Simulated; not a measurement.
# BH (singlet): correlated methods under varied settings at distance B1–H2 = 2.005 Å

Aim: run BH (singlet) at one geometry under a spread of methods and options, and see what each costs and gives.

Program: an electronic-structure code, Gaussian basis. Level of theory: the settings change from run to run. These are calculated values, not measurements.

14 further runs of the same task are left out: 9 that didn't finish, 5 set aside as unsound or not needed.

## Step 1: The system

The geometry derives from a PBE0/def2-TZVP stationary point (not a proven minimum). One bond is set to the value named and the two fragments are kept rigid.

2 atoms, charge 0, spin multiplicity 1.

Atoms are counted from 1 here; the program's logs count them from 0.

No contacts short enough for the rule that draws bonds.

Geometry (Å):

```
B     0.0000    0.0000    0.0000
H     0.0000    0.0000    2.0050
```

## Step 2: CCSD(T)/def2-mTZVP

The input, in.yaml:

```yaml
crystal:
  periodic: [false, false, false]
  atoms:
    - {symbol: B, position_ang: [0.000000, 0.000000, 0.000000]}
    - {symbol: H, position_ang: [0.000000, 0.000000, 2.005000]}
basis:
  gaussian: {orbitals: def2-mTZVP}
magnetization: {spin_polarized: false}
hamiltonian: {xc: {name: PBE}}
correlation: {method: ccsd_t, electrons: outside_noble_gas}
```

Run with:

```bash
> dft run in.yaml --threads 1 --pin off --events-out ev --progress --plain --max-ram 2393MiB
```

The log of the run (excerpt; [...] marks lines left out):

```text
Functional definition: PBE
  name "PBE"
  cite "Perdew, Burke & Ernzerhof, Phys. Rev. Lett. 77, 3865 (1996) doi:10.1103/PhysRevLett.77.3865"
  parent pbe
[...]
210 factors; integrals over basis functions are off by at most 3.3e-4 eV
[...]
mean field -685.05376058 eV, -25.1752613551 hartree, gradient 3.6e-6 eV, S^2 0.000000; 2 other end points of the search recorded, 0 dependent functions left out
1 core orbitals not correlated: weight in the atoms' cores, before any rotation towards them, 1.000 or more for the frozen orbitals, at most 0.000 for the correlated occupied ones
reference -681.25335506 eV, -25.0355990285 hartree; 2, 2 occupied and 19, 19 virtual orbitals, 210 factors
second order -1.85188843 eV of doubles, -0.15914707 eV of singles
cycle   1  -2.41240564 eV  change   -4.1e-1 eV  update   8.6e-2
[...]
cycle  11  -2.82600933 eV  change    2.5e-7 eV  update   7.4e-7
perturbative correction -0.07723470 eV, -0.0028383228 hartree
Total energy: -684.15659910 eV, -25.1422912788 hartree
```

Run time: 0.39 s. Hardware: 1 thread of Arm Neoverse V2, shared host.

From the report: correlation -2.9032 eV; T1 0.012; largest double amplitude 0.19. The orbitals are Kohn-Sham ones, so correlation energy and T1 don't compare with those on Hartree-Fock orbitals.

## Step 3: MP2 on UHF/x2c-TZVPPall

The input, in.yaml:

```yaml
crystal:
  periodic: [false, false, false]
  atoms:
    - {symbol: B, position_ang: [0.000000, 0.000000, 0.000000]}
    - {symbol: H, position_ang: [0.000000, 0.000000, 2.005000]}
basis:
  gaussian: {orbitals: x2c-TZVPPall}
magnetization: {spin_polarized: true, initial_magnetization: 0}
correlation: {method: mp2, electrons: all}
```

The command is unchanged.

The log of the run:

```text
Functional definition: HF
  name "HF"
  cite "Fock, Z. Phys. 61, 126 (1930) doi:10.1007/BF01340294"
  parent pbe
  exchange = exact_x
  correlation = 0
264 factors; integrals over basis functions are off by at most 1.1e-3 eV
mean field evaluation 1: about -680.7673 eV, gradient 7.3e0 eV
mean field evaluation 2: about -680.7674 eV, gradient 7.3e0 eV
mean field evaluation 4: about -681.7522 eV, gradient 8.7e-1 eV
mean field evaluation 8: about -681.7668 eV, gradient 6.5e-4 eV
mean field evaluation 16: about -681.8065 eV, gradient 4.7e-1 eV
mean field evaluation 32: about -681.9482 eV, gradient 1.4e-6 eV
mean field evaluation 64: about -680.7673 eV, gradient 7.3e0 eV
mean field evaluation 96: about -681.2948 eV, gradient 1.5e0 eV
mean field -681.94819926 eV, -25.0611340816 hartree, gradient 1.4e-6 eV, S^2 0.526921; 13 other end points of the search recorded, 0 dependent functions left out
reference -681.94819926 eV, -25.0611340816 hartree; 3, 3 occupied and 42, 42 virtual orbitals, 264 factors
second order -1.99255979 eV of doubles, -0.00000000 eV of singles
Total energy: -683.94075904 eV, -25.1343593032 hartree
Relativity: scalar
```

Run time: 0.36 s. Hardware: 1 thread of Arm Neoverse V2, shared host.

From the report: ⟨S²⟩ of the determinant 0.527 (pure singlet: 0.00). The determinant is far from a pure spin state, so its energy mixes those of several spin states (harmless only where they are near-degenerate, as at dissociation).

## Step 4: BCCD on RHF/def2-SVPD

The input, in.yaml:

```yaml
crystal:
  periodic: [false, false, false]
  atoms:
    - {symbol: B, position_ang: [0.000000, 0.000000, 0.000000]}
    - {symbol: H, position_ang: [0.000000, 0.000000, 2.005000]}
basis:
  gaussian: {orbitals: def2-SVPD}
magnetization: {spin_polarized: false}
correlation: {method: bccd, electrons: outside_noble_gas}
```

The command is unchanged.

The log of the run (excerpt; [...] marks lines left out):

```text
Functional definition: HF
  name "HF"
  cite "Fock, Z. Phys. 61, 126 (1930) doi:10.1007/BF01340294"
  parent pbe
[...]
278 factors; integrals over basis functions are off by at most 1.7e-3 eV
[...]
mean field -680.69590202 eV, -25.0151130071 hartree, gradient 2.6e-6 eV, S^2 0.000000; 0 other end points of the search recorded, 0 dependent functions left out; unrestricted orbitals would lower it
1 core orbitals not correlated: weight in the atoms' cores, before any rotation towards them, 1.000 or more for the frozen orbitals, at most 0.000 for the correlated occupied ones
reference -680.69590202 eV, -25.0151130071 hartree; 2, 2 occupied and 25, 25 virtual orbitals, 278 factors
second order -1.88291254 eV of doubles, -0.00000000 eV of singles
cycle   1  -2.42600339 eV  change   -5.4e-1 eV  update   8.8e-2
[...]
cycle  11  -2.85877812 eV  change   -3.3e-7 eV  update   1.7e-6
Total energy: -683.55468014 eV, -25.1201711653 hartree
```

Run time: 0.24 s. Hardware: 1 thread of Arm Neoverse V2, shared host.

From the report: correlation -2.8588 eV; largest double amplitude 0.12.

## Step 5: CISD/aug-cc-pVDZ

The input, in.yaml:

```yaml
crystal:
  periodic: [false, false, false]
  atoms:
    - {symbol: B, position_ang: [0.000000, 0.000000, 0.000000]}
    - {symbol: H, position_ang: [0.000000, 0.000000, 2.005000]}
basis:
  gaussian: {orbitals: aug-cc-pVDZ}
correlation: {active_space: {ras: {orbitals: [2, 0, 29], electrons: 4, max_holes: 2, max_particles: 2}, fixed_orbitals: true}}
scf: {lower_state_search: light}
output: {forces: true}
```

The command is unchanged.

The log of the run:

```text
Functional definition: HF
  name "HF"
  cite "Fock, Z. Phys. 61, 126 (1930) doi:10.1007/BF01340294"
  parent pbe
  exchange = exact_x
  correlation = 0
313 factors; integrals over basis functions are off by at most 1.5e-3 eV
mean field evaluation 1: about -680.5359 eV, gradient 9.9e0 eV
mean field evaluation 2: about -680.5359 eV, gradient 9.9e0 eV
mean field evaluation 4: about -681.5153 eV, gradient 1.2e0 eV
mean field evaluation 8: about -681.5321 eV, gradient 2.5e-4 eV
mean field -681.53212548 eV, -25.0458436524 hartree, gradient 2.0e-6 eV, S^2 0.000000; 0 other end points of the search recorded, 0 dependent functions left out
reference -681.53212548 eV, -25.0458436524 hartree; 3, 3 occupied and 29, 29 virtual orbitals, 313 factors
state -684.29164832 eV, -25.1472542461 hartree
the calculation of the forces begins
Total energy: -684.29164832 eV, -25.1472542461 hartree
Atom 0 at     0.000000     0.000000     0.000000 Å, force    -0.000000    -0.000000     2.632048 eV/Å
Atom 1 at     0.000000     0.000000     2.005000 Å, force     0.000000     0.000000    -2.632048 eV/Å
Dipole moment:     0.000000    -0.000000    -0.229597 e Å
```

Run time: 0.54 s. Hardware: 1 thread of Arm Neoverse V2, shared host.

From the report: 1,379 determinants.

## Step 6: MP2 on UHF/def2-TZVP

The input, in.yaml:

```yaml
crystal:
  periodic: [false, false, false]
  atoms:
    - {symbol: B, position_ang: [0.000000, 0.000000, 0.000000]}
    - {symbol: H, position_ang: [0.000000, 0.000000, 2.005000]}
basis:
  gaussian: {orbitals: def2-TZVP}
magnetization: {spin_polarized: true, initial_magnetization: 0}
correlation: {method: mp2, electrons: outside_noble_gas}
```

The command is unchanged.

The log of the run (excerpt; [...] marks lines left out):

```text
Functional definition: HF
  name "HF"
  cite "Fock, Z. Phys. 61, 126 (1930) doi:10.1007/BF01340294"
  parent pbe
[...]
243 factors; integrals over basis functions are off by at most 4.9e-4 eV
[...]
mean field -681.76249714 eV, -25.0543096546 hartree, gradient 2.0e-6 eV, S^2 0.526881; 13 other end points of the search recorded, 0 dependent functions left out
1 core orbitals not correlated: weight in the atoms' cores, before any rotation towards them, 1.000 or more for the frozen orbitals, at most 0.000 for the correlated occupied ones
reference -681.76249714 eV, -25.0543096546 hartree; 2, 2 occupied and 34, 34 virtual orbitals, 243 factors
second order -1.52835048 eV of doubles, -0.00000000 eV of singles
Total energy: -683.29084762 eV, -25.1104754989 hartree
```

Wall time 0.27 s (1 thread of Arm Neoverse V2, shared host).

From the report: ⟨S²⟩ of the determinant 0.527 (pure singlet: 0.00). The determinant is far from a pure spin state, so its energy mixes those of several spin states (harmless only where they are near-degenerate, as at dissociation).

## Step 7: CCSDT(Q) on RHF/def2-mTZVP

The input, in.yaml:

```yaml
crystal:
  periodic: [false, false, false]
  atoms:
    - {symbol: B, position_ang: [0.000000, 0.000000, 0.000000]}
    - {symbol: H, position_ang: [0.000000, 0.000000, 2.005000]}
basis:
  gaussian: {orbitals: def2-mTZVP, point_charges: [{charge: 0.50, position_ang: [4.737, -0.112, 0.174]}]}
magnetization: {spin_polarized: false}
correlation: {method: ccsdt_q, electrons: valence, diis_vectors: 4}
scf: {omitted_lower_state_checks: [cluster_reference]}
```

Launched as before.

The log of the run (excerpt; [...] marks lines left out):

```text
Functional definition: HF
  name "HF"
  cite "Fock, Z. Phys. 61, 126 (1930) doi:10.1007/BF01340294"
  parent pbe
[...]
355 factors; integrals over basis functions are off by at most 1.5e-7 eV
[...]
mean field -681.44094595 eV, -25.0424928662 hartree, gradient 4.4e-6 eV, S^2 0.000000; 0 other end points of the search recorded, 0 dependent functions left out; unrestricted orbitals would lower it
1 core orbitals not correlated: weight in the atoms' cores, before any rotation towards them, 1.000 or more for the frozen orbitals, at most 0.000 for the correlated occupied ones
reference -681.44094595 eV, -25.0424928662 hartree; 2, 2 occupied and 19, 19 virtual orbitals, 355 factors
second order -1.66862257 eV of doubles, -0.00000000 eV of singles
cycle   1  -2.15929532 eV  change   -4.9e-1 eV  update   9.4e-2
[...]
cycle  18  -2.72939650 eV  change   -2.0e-8 eV  update   3.7e-7
perturbative correction -0.00100053 eV, -0.0000367688 hartree
Total energy: -684.17134298 eV, -25.1428331064 hartree
Checks for a lower state left out: cluster_reference
```

Run time: 0.33 s. Hardware: 1 thread of Arm Neoverse V2, shared host.

From the report: correlation -2.7304 eV; T1 0.033; largest double amplitude 0.20.

## Step 8: CASSCF(2,4)/def2-SVPD

The input, in.yaml:

```yaml
crystal:
  periodic: [false, false, false]
  atoms:
    - {symbol: B, position_ang: [0.000000, 0.000000, 0.000000]}
    - {symbol: H, position_ang: [0.000000, 0.000000, 2.005000]}
basis:
  gaussian: {orbitals: def2-SVPD}
correlation: {active_space: {window: {electrons: 2, orbitals: 4}}}
output: {forces: true}
```

Same command.

The log of the run:

```text
Functional definition: HF
  name "HF"
  cite "Fock, Z. Phys. 61, 126 (1930) doi:10.1007/BF01340294"
  parent pbe
  exchange = exact_x
  correlation = 0
278 factors; integrals over basis functions are off by at most 1.7e-3 eV
mean field evaluation 1: about -679.6346 eV, gradient 1.0e1 eV
mean field evaluation 2: about -679.6346 eV, gradient 1.0e1 eV
mean field evaluation 4: about -680.6825 eV, gradient 1.1e0 eV
mean field evaluation 8: about -680.6959 eV, gradient 2.5e-4 eV
mean field -680.69590202 eV, -25.0151130071 hartree, gradient 2.6e-6 eV, S^2 0.000000; 0 other end points of the search recorded, 0 dependent functions left out
reference -680.69590202 eV, -25.0151130071 hartree; 3, 3 occupied and 25, 25 virtual orbitals, 278 factors
state -681.83578125 eV, -25.0570027959 hartree
the calculation of the forces begins
Total energy: -681.83578125 eV, -25.0570027959 hartree
Atom 0 at     0.000000     0.000000     0.000000 Å, force     0.000000    -0.000000     2.502013 eV/Å
Atom 1 at     0.000000     0.000000     2.005000 Å, force    -0.000000     0.000000    -2.502013 eV/Å
Dipole moment:    -0.000000     0.000000    -0.098178 e Å
```

Wall time 0.51 s (1 thread of Arm Neoverse V2, shared host).

From the report: 16 determinants; active occupations 1.87, 0.13, 0.00, 0.00.

## Step 9: CISDT/STO-3G

The input, in.yaml:

```yaml
crystal:
  periodic: [false, false, false]
  atoms:
    - {symbol: B, position_ang: [0.000000, 0.000000, 0.000000]}
    - {symbol: H, position_ang: [0.000000, 0.000000, 2.005000]}
basis:
  gaussian: {orbitals: STO-3G}
correlation: {active_space: {ras: {orbitals: [2, 0, 3], electrons: 4, max_holes: 3, max_particles: 3}, fixed_orbitals: true}}
```

Launched as before.

The log of the run:

```text
Functional definition: HF
  name "HF"
  cite "Fock, Z. Phys. 61, 126 (1930) doi:10.1007/BF01340294"
  parent pbe
  exchange = exact_x
  correlation = 0
71 factors; integrals over basis functions are off by at most 2.1e-6 eV
mean field evaluation 1: about -667.0290 eV, gradient 1.5e1 eV
mean field evaluation 2: about -667.0460 eV, gradient 1.5e1 eV
mean field evaluation 4: about -669.7003 eV, gradient 7.8e-1 eV
mean field evaluation 8: about -669.6954 eV, gradient 7.6e-5 eV
mean field -669.69537172 eV, -24.6108509750 hartree, gradient 1.6e-6 eV, S^2 0.000000; 0 other end points of the search recorded, 0 dependent functions left out
reference -669.69537172 eV, -24.6108509750 hartree; 3, 3 occupied and 3, 3 virtual orbitals, 71 factors
state -672.42276751 eV, -24.7110809213 hartree
Total energy: -672.42276751 eV, -24.7110809213 hartree
```

Wall time 0.06 s (1 thread of Arm Neoverse V2, shared host).

From the report: 25 determinants.

## Step 10: CASSCF(2,10)/aug-cc-pVDZ

The input, in.yaml:

```yaml
crystal:
  periodic: [false, false, false]
  atoms:
    - {symbol: B, position_ang: [0.000000, 0.000000, 0.000000]}
    - {symbol: H, position_ang: [0.000000, 0.000000, 2.005000]}
basis:
  gaussian: {orbitals: aug-cc-pVDZ}
correlation: {active_space: {window: {electrons: 2, orbitals: 10}}}
scf: {lower_state_search: light}
```

Launched as before.

The log of the run:

```text
Functional definition: HF
  name "HF"
  cite "Fock, Z. Phys. 61, 126 (1930) doi:10.1007/BF01340294"
  parent pbe
  exchange = exact_x
  correlation = 0
313 factors; integrals over basis functions are off by at most 1.5e-3 eV
mean field evaluation 1: about -680.5359 eV, gradient 9.9e0 eV
mean field evaluation 2: about -680.5359 eV, gradient 9.9e0 eV
mean field evaluation 4: about -681.5153 eV, gradient 1.2e0 eV
mean field evaluation 8: about -681.5321 eV, gradient 2.5e-4 eV
mean field -681.53212548 eV, -25.0458436524 hartree, gradient 2.0e-6 eV, S^2 0.000000; 0 other end points of the search recorded, 0 dependent functions left out
reference -681.53212548 eV, -25.0458436524 hartree; 3, 3 occupied and 29, 29 virtual orbitals, 313 factors
state -682.75236211 eV, -25.0906865214 hartree
Total energy: -682.75236211 eV, -25.0906865214 hartree
```

Wall time 2.8 s (1 thread of Arm Neoverse V2, shared host).

From the report: 100 determinants; active occupations 1.88, 0.11, 0.00, 0.00, 0.00, 0.00, 0.00, 0.00, 0.00, 0.00.

## Step 11: The runs in one table

```tsv
level	correlated	functions	energy (eV)	time
CCSD(T)/def2-mTZVP (on PBE orbitals)	outside noble gas	22	-684.1566	0.39 s
MP2 on UHF/x2c-TZVPPall	all	45	-683.9408	0.36 s
BCCD on RHF/def2-SVPD	outside noble gas	28	-683.5547	0.24 s
CISD/aug-cc-pVDZ	valence	32	-684.2916	0.54 s
MP2 on UHF/def2-TZVP	outside noble gas	37	-683.2908	0.27 s
CCSDT(Q) on RHF/def2-mTZVP (beside a point charge)	valence	22	-684.1713	0.33 s
CASSCF(2,4)/def2-SVPD		28	-681.8358	0.51 s
CISDT/STO-3G	outside noble gas	6	-672.4228	0.06 s
CASSCF(2,10)/aug-cc-pVDZ		32	-682.7524	2.8 s
```

## Step 12: What came out

| quantity | value |
| --- | --- |
| runs | 9 |
| quickest | CISDT/STO-3G, 0.06 s |
| slowest | CASSCF(2,10)/aug-cc-pVDZ, 2.8 s |

What this shows: Total energies in different bases, with other cores or another treatment of relativity can't be set against each other. CASSCF(2,10)/aug-cc-pVDZ took 47 times as long as CISDT/STO-3G; the jobs differ in more than the method.
